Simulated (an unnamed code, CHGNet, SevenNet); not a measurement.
# fcc Al, vacancy formation energy

Reference value: 0.66 eV (measured, no zero-point or thermal correction, monovacancy; as tabulated in Garrity and Choudhary (2023), arXiv:2112.11585).

Q: What do CHGNet 0.3.0, SevenNet-0, LDA, PBE, PBEsol, r²SCAN, HSE06 give, and how far is each from the reference?

A: 
```
level (code)     value (eV)  difference (eV)
---------------  ----------  ---------------
CHGNet 0.3.0           0.14            -0.52
SevenNet-0             0.59           -0.070
LDA (unnamed code)           0.74           +0.080
PBE (unnamed code)           0.68           +0.020
PBEsol (unnamed code)        0.80            +0.14
r²SCAN (unnamed code)        0.83            +0.17
HSE06 (unnamed code)         1.04            +0.38
```

Leaving aside HSE06 (doubt noted below): Once the reference is moved by up to 0.20 eV (a margin picked here for doubts on the reference and the settings, and for temperature and zero-point motion) and values within 0.033 eV count as equal, the nearest can be PBE (+0.020 eV), SevenNet-0 (-0.070 eV), LDA (+0.080 eV), PBEsol (+0.14 eV) or r²SCAN (+0.17 eV).

Sites in the supercell: CHGNet 0.3.0 108, SevenNet-0 108, LDA 108, PBE 108, PBEsol 108, r²SCAN 108, HSE06 108. HSE06: the k mesh is coarse. HSE06: exact exchange on metals is sensitive to the k mesh and can open a false gap. HSE06: the run warned that the count of filled bands differs between k points. Each level is taken at its own relaxed cell. The unnamed code's density-functional and Hartree–Fock values are scalar-relativistic unless marked +SOC, with PAW data made under PBE.

Machine-learned potentials (CHGNet 0.3.0, SevenNet-0) are trained on DFT data: a solid inside that data is no test of them.

Differences are worked out from the printed values.

The unnamed code is a first-principles code.
